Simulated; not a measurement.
# AlPH₄ (triplet): correlated methods under varied settings, part 2 of 2

Gaussian basis; the settings change from run to run. The steps go on from the part before.

## 7. MP2 on UHF/cc-pVDZ

in.yaml reads:

```yaml
crystal:
  periodic: [false, false, false]
  atoms:
    - {symbol: Al, position_ang: [0.035572, -0.099368, 1.314200]}
    - {symbol: P, position_ang: [0.056378, 0.101792, -1.121922]}
    - {symbol: H, position_ang: [-1.211925, -0.903411, 0.557786]}
    - {symbol: H, position_ang: [-0.379300, 1.294008, 1.970397]}
    - {symbol: H, position_ang: [0.147375, -1.224328, -1.603666]}
    - {symbol: H, position_ang: [-1.240858, 0.365653, -1.627923]}
basis:
  gaussian: {orbitals: cc-pVDZ}
magnetization: {spin_polarized: true, initial_magnetization: 2}
correlation: {method: mp2, electrons: outside_noble_gas}
output: {forces: true}
```

Command:

```bash
$ dft run in.yaml --threads 1 --pin off --events-out ev --progress --plain --max-ram 2393MiB
```

Standard output:

```text
Functional definition: HF
  name "HF"
  cite "Fock, Z. Phys. 61, 126 (1930) doi:10.1007/BF01340294"
  parent pbe
  exchange = exact_x
  correlation = 0
545 factors; integrals over basis functions are off by at most 1.3e-3 eV
mean field evaluation 1: about -15914.4471 eV, gradient 8.9e0 eV
mean field evaluation 2: about -15914.4824 eV, gradient 8.9e0 eV
mean field evaluation 4: about -15915.7420 eV, gradient 9.3e-1 eV
mean field evaluation 8: about -15915.7698 eV, gradient 9.8e-2 eV
mean field -15915.77034098 eV, -584.8937719346 hartree, gradient 2.7e-6 eV, S^2 2.019677; 0 other end points of the search recorded, 0 dependent functions left out
10 core orbitals not correlated: weight in the atoms' cores, before any rotation towards them, 1.000 or more for the frozen orbitals, at most 0.000 for the correlated occupied ones
reference -15915.77034098 eV, -584.8937719346 hartree; 7, 5 occupied and 39, 41 virtual orbitals, 545 factors
second order -4.82818230 eV of doubles, -0.00000000 eV of singles
the calculation of the forces begins
mean field evaluation 16: about -15915.7703 eV, gradient 2.7e-6 eV
Total energy: -15920.59852328 eV, -585.0712043614 hartree
Atom 0 at     0.035572    -0.099368     1.314200 Å, force    -0.124137    -0.052369     0.371459 eV/Å
Atom 1 at     0.056378     0.101792    -1.121922 Å, force     0.078093     0.114353    -0.429598 eV/Å
Atom 2 at    -1.211925    -0.903411     0.557786 Å, force     0.043137    -0.011901     0.108780 eV/Å
Atom 3 at    -0.379300     1.294008     1.970397 Å, force     0.023577    -0.006972    -0.014299 eV/Å
Atom 4 at     0.147375    -1.224328    -1.603666 Å, force     0.037890    -0.094454    -0.038429 eV/Å
Atom 5 at    -1.240858     0.365653    -1.627923 Å, force    -0.058560     0.051343     0.002088 eV/Å
Dipole moment:     0.012680    -0.095644    -0.396112 e Å
```

Wall time 1 s (1 thread of Arm Neoverse V2, shared host).

From the report: ⟨S²⟩ of the determinant 2.020 (pure triplet: 2.00).

## 8. CCSD(T)/def2-SVP

Edit in.yaml of step 7 so:

```diff
@@ -10,5 +10,7 @@
 basis:
-  gaussian: {orbitals: cc-pVDZ}
+  gaussian: {orbitals: def2-SVP}
 magnetization: {spin_polarized: true, initial_magnetization: 2}
-correlation: {method: mp2, electrons: outside_noble_gas}
+hamiltonian: {xc: {name: r2SCAN}}
+correlation: {method: ccsd_t, electrons: outside_noble_gas}
+scf: {lower_state_search: light}
 output: {forces: true}
```

The command is unchanged.

Standard output:

```text
Functional definition: r2SCAN
  name "r2SCAN"
  cite "Furness, Kaplan, Ning, Perdew & Sun, J. Phys. Chem. Lett. 11, 8208 (2020) doi:10.1021/acs.jpclett.0c02405"
  cite "Furness, Kaplan, Ning, Perdew & Sun, J. Phys. Chem. Lett. 11, 9248 (2020) doi:10.1021/acs.jpclett.0c03077"
  parent r2scan
  parameter k0 = 0.174
  parameter k1 = 0.065
  parameter a1 = 4.9479
  exchange = r2scan_x(k0 = k0, k1 = k1, a1 = a1)
  correlation = r2scan_c
527 factors; integrals over basis functions are off by at most 1.1e-3 eV
mean field evaluation 1: about -15940.7801 eV, gradient 9.0e0 eV
mean field evaluation 2: about -15940.7772 eV, gradient 9.0e0 eV
mean field evaluation 4: about -15941.5301 eV, gradient 2.5e0 eV
mean field evaluation 8: about -15941.5868 eV, gradient 5.5e-2 eV
mean field evaluation 16: about -15941.5868 eV, gradient 6.1e-5 eV
mean field -15941.58681788 eV, -585.8425099613 hartree, gradient 6.3e-6 eV, S^2 2.006937; 0 other end points of the search recorded, 0 dependent functions left out
10 core orbitals not correlated: weight in the atoms' cores, before any rotation towards them, 1.000 or more for the frozen orbitals, at most 0.000 for the correlated occupied ones
reference -15910.27159433 eV, -584.6916967222 hartree; 7, 5 occupied and 39, 41 virtual orbitals, 527 factors
second order -5.10065757 eV of doubles, -0.23886061 eV of singles
cycle   1  -5.98363646 eV  change   -6.5e-1 eV  update   6.4e-2
cycle   2  -6.21422923 eV  change   -2.3e-1 eV  update   2.3e-2
cycle   3  -6.25367017 eV  change   -3.9e-2 eV  update   7.6e-3
cycle   4  -6.25516312 eV  change   -1.5e-3 eV  update   3.5e-3
cycle   5  -6.25530424 eV  change   -1.4e-4 eV  update   1.5e-3
cycle   6  -6.25543443 eV  change   -1.3e-4 eV  update   6.9e-4
cycle   7  -6.25564810 eV  change   -2.1e-4 eV  update   2.8e-4
cycle   8  -6.25571298 eV  change   -6.5e-5 eV  update   9.3e-5
cycle   9  -6.25570438 eV  change    8.6e-6 eV  update   3.3e-5
cycle  10  -6.25570182 eV  change    2.6e-6 eV  update   1.2e-5
cycle  11  -6.25570257 eV  change   -7.5e-7 eV  update   4.8e-6
cycle  12  -6.25570143 eV  change    1.1e-6 eV  update   1.6e-6
perturbative correction -0.17960271 eV, -0.0066002778 hartree
the calculation of the forces begins
Total energy: -15916.70689847 eV, -584.9281897874 hartree
Atom 0 at     0.035572    -0.099368     1.314200 Å, force    -0.210959    -0.038271     0.170007 eV/Å
Atom 1 at     0.056378     0.101792    -1.121922 Å, force     0.095936     0.110496    -0.318937 eV/Å
Atom 2 at    -1.211925    -0.903411     0.557786 Å, force     0.081518     0.003758     0.190218 eV/Å
Atom 3 at    -0.379300     1.294008     1.970397 Å, force     0.039920    -0.050473    -0.032493 eV/Å
Atom 4 at     0.147375    -1.224328    -1.603666 Å, force     0.019927    -0.055033    -0.022038 eV/Å
Atom 5 at    -1.240858     0.365653    -1.627923 Å, force    -0.026342     0.029524     0.013243 eV/Å
Dipole moment:     0.034424    -0.087511    -0.399510 e Å
```

Wall time 12 s (1 thread of Arm Neoverse V2, shared host).

From the report: ⟨S²⟩ of the determinant 2.007 (pure triplet: 2.00); correlation -6.4353 eV; T1 0.021; largest double amplitude 0.03. The orbitals are Kohn-Sham ones, so correlation energy and T1 don't compare with those on Hartree-Fock orbitals.

## 9. MP2 on UHF/cc-pVDZ

Edit in.yaml of step 8 so:

```diff
@@ -10,7 +10,6 @@
 basis:
-  gaussian: {orbitals: def2-SVP}
+  gaussian: {orbitals: cc-pVDZ, point_charges: [{charge: 0.50, position_ang: [2.752, 0.905, 0.438]}]}
 magnetization: {spin_polarized: true, initial_magnetization: 2}
-hamiltonian: {xc: {name: r2SCAN}}
-correlation: {method: ccsd_t, electrons: outside_noble_gas}
-scf: {lower_state_search: light}
+correlation: {method: mp2, electrons: outside_noble_gas}
+accuracy: high
 output: {forces: true}
```

The command is unchanged.

Standard output:

```text
Functional definition: HF
  name "HF"
  cite "Fock, Z. Phys. 61, 126 (1930) doi:10.1007/BF01340294"
  parent pbe
  exchange = exact_x
  correlation = 0
1294 factors; integrals over basis functions are off by at most 3.3e-9 eV
mean field evaluation 1: about -15914.5255 eV, gradient 9.0e0 eV
mean field evaluation 2: about -15914.5638 eV, gradient 9.0e0 eV
mean field evaluation 4: about -15915.8374 eV, gradient 1.0e0 eV
mean field evaluation 8: about -15915.8701 eV, gradient 1.1e-1 eV
mean field evaluation 16: about -15915.8709 eV, gradient 8.9e-8 eV
mean field -15915.87087231 eV, -584.8974663928 hartree, gradient 8.9e-8 eV, S^2 2.019973; 0 other end points of the search recorded, 0 dependent functions left out
10 core orbitals not correlated: weight in the atoms' cores, before any rotation towards them, 1.000 or more for the frozen orbitals, at most 0.000 for the correlated occupied ones
reference -15915.87087231 eV, -584.8974663928 hartree; 7, 5 occupied and 39, 41 virtual orbitals, 1294 factors
second order -4.84728875 eV of doubles, -0.00000000 eV of singles
the calculation of the forces begins
Total energy: -15920.71816106 eV, -585.0756009686 hartree
Atom 0 at     0.035572    -0.099368     1.314200 Å, force    -0.357852     0.046127     0.300879 eV/Å
Atom 1 at     0.056378     0.101792    -1.121922 Å, force    -0.074953     0.046666    -0.557570 eV/Å
Atom 2 at    -1.211925    -0.903411     0.557786 Å, force     0.291950    -0.055374     0.206535 eV/Å
Atom 3 at    -0.379300     1.294008     1.970397 Å, force     0.132393    -0.043559    -0.011446 eV/Å
Atom 4 at     0.147375    -1.224328    -1.603666 Å, force     0.087963    -0.076057    -0.002444 eV/Å
Atom 5 at    -1.240858     0.365653    -1.627923 Å, force     0.006630     0.137902     0.015343 eV/Å
Dipole moment:    -0.299537    -0.223672    -0.392447 e Å
```

It took 3.2 s on 1 thread of Arm Neoverse V2, shared host.

From the report: ⟨S²⟩ of the determinant 2.020 (pure triplet: 2.00).

## 10. MP2 on UHF/cc-pVDZ

Edit in.yaml of step 9 so:

```diff
@@ -10,6 +10,4 @@
 basis:
-  gaussian: {orbitals: cc-pVDZ, point_charges: [{charge: 0.50, position_ang: [2.752, 0.905, 0.438]}]}
+  gaussian: {orbitals: cc-pVDZ}
 magnetization: {spin_polarized: true, initial_magnetization: 2}
 correlation: {method: mp2, electrons: outside_noble_gas}
-accuracy: high
-output: {forces: true}
```

Same command.

Standard output:

```text
Functional definition: HF
  name "HF"
  cite "Fock, Z. Phys. 61, 126 (1930) doi:10.1007/BF01340294"
  parent pbe
  exchange = exact_x
  correlation = 0
545 factors; integrals over basis functions are off by at most 1.3e-3 eV
mean field evaluation 1: about -15914.4471 eV, gradient 8.9e0 eV
mean field evaluation 2: about -15914.4824 eV, gradient 8.9e0 eV
mean field evaluation 4: about -15915.7420 eV, gradient 9.3e-1 eV
mean field evaluation 8: about -15915.7698 eV, gradient 9.8e-2 eV
mean field -15915.77034098 eV, -584.8937719346 hartree, gradient 2.7e-6 eV, S^2 2.019677; 0 other end points of the search recorded, 0 dependent functions left out
10 core orbitals not correlated: weight in the atoms' cores, before any rotation towards them, 1.000 or more for the frozen orbitals, at most 0.000 for the correlated occupied ones
reference -15915.77034098 eV, -584.8937719346 hartree; 7, 5 occupied and 39, 41 virtual orbitals, 545 factors
second order -4.82818230 eV of doubles, -0.00000000 eV of singles
Total energy: -15920.59852328 eV, -585.0712043614 hartree
```

Run time: 0.48 s. Hardware: 1 thread of Arm Neoverse V2, shared host.

From the report: ⟨S²⟩ of the determinant 2.020 (pure triplet: 2.00).

## 11. All runs side by side

Where basis and cores are those of an earlier UCCSDT(Q)/cc-pVDZ run (-15921.9828 eV), and the records show the same count of frozen orbitals and kind of state, the miss against it is given; a blank cell means that this couldn't be shown. † marks a result that the program doubts.

```
                                     level         correlated  functions  energy (eV)  from UCCSDT(Q) (meV)    time
                        CCSD on ROHF/6-31G            valence         34  -15916.1993                         1.3 s
                       CCSD on UHF/cc-pVDZ  outside noble gas         56  -15921.7760                 206.8   4.3 s
                   NEVPT4(SD)(4,3)/6-31G †            valence         34  -15916.1073                         1.1 s
                         HF (ROHF)/cc-pVDZ                            56  -15915.6187                6364.1  0.42 s
       BCCD(T)/def2-SVP (on PBE0 orbitals)  outside noble gas         56  -15916.6987                         3.6 s
                        MP2 on UHF/cc-pVDZ  outside noble gas         56  -15920.5985                1384.3     1 s
     CCSD(T)/def2-SVP (on r2SCAN orbitals)  outside noble gas         56  -15916.7069                          12 s
MP2 on UHF/cc-pVDZ (beside a point charge)  outside noble gas         56  -15920.7182                         3.2 s
                        MP2 on UHF/cc-pVDZ  outside noble gas         56  -15920.5985                1384.3  0.48 s
```

## 12. Outcome

What follows sums up all 2 parts.

| quantity | value |
| --- | --- |
| runs | 9 |
| quickest | HF (ROHF)/cc-pVDZ, 0.42 s |
| slowest | CCSD(T)/def2-SVP (on r2SCAN orbitals), 12 s |

Total energies in different bases, with other cores or another treatment of relativity can't be set against each other. CCSD(T)/def2-SVP (on r2SCAN orbitals) took 29 times as long as HF (ROHF)/cc-pVDZ; the jobs differ in more than the method. Among the correlated runs with a miss given, it spans +207 to +1384 meV. Hartree-Fock, CASSCF and CASCI lack dynamic correlation by design.
